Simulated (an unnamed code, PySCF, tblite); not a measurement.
# Rock-salt LiF, bulk modulus B0

Reference value: 76.3 GPa (measured, 0 K value with the zero-point phonon effect removed; as tabulated in Mejia-Rodriguez and Trickey (2018), arXiv:1807.09216).

What do GFN1-xTB, LDA, PBE, PBE-D3(BJ), r²SCAN-D4, Hartree–Fock, MP2 give, and how far is each from the reference?


```csv
level (code),value (GPa),cell (Å³/atom),error (%)
GFN1-xTB (tblite),43.9,8.91,-42
LDA (unnamed code),86.8,7.47,+13.8
PBE (unnamed code),67.1,8.41,-12.1
PBE-D3(BJ) (unnamed code),74.6,8.00,-2.2
r²SCAN-D4 (unnamed code),78.6,7.88,+3.0
Hartree–Fock (unnamed code),77.7,7.97,+1.8
MP2 (PySCF),67.7 ± 3,8.20,-11.3
```

Once the reference is moved by up to 1.7 % (a margin picked here for doubts on the reference and the settings) and values within 1.7 % count as equal, the nearest can be Hartree–Fock (+1.8 %), PBE-D3(BJ) (-2.2 %) or r²SCAN-D4 (+3.0 %). Farthest off among them: GFN1-xTB (-42 %). Within 5 %: PBE-D3(BJ), r²SCAN-D4, Hartree–Fock.

A ± on a computed value is a rough bar: the spread of its extrapolation, a floor set from checks against published values, or a statistical error. MP2: the Li 1s shell is left out of the correlation, so the Li⁺ ions have no correlated electrons; the bar does not cover this, and the miss is not that of MP2 with all electrons correlated. GFN1-xTB: the method was fitted mainly to molecules. GFN1-xTB: the run uses a supercell at the zone centre in place of a k mesh. Each level is taken at its own relaxed cell. Cutoffs and k meshes differ between the levels. The unnamed code's density-functional and Hartree–Fock values are scalar-relativistic unless marked +SOC, with PAW data made under PBE.

Differences are worked out from the printed values.

The unnamed code is a first-principles code.
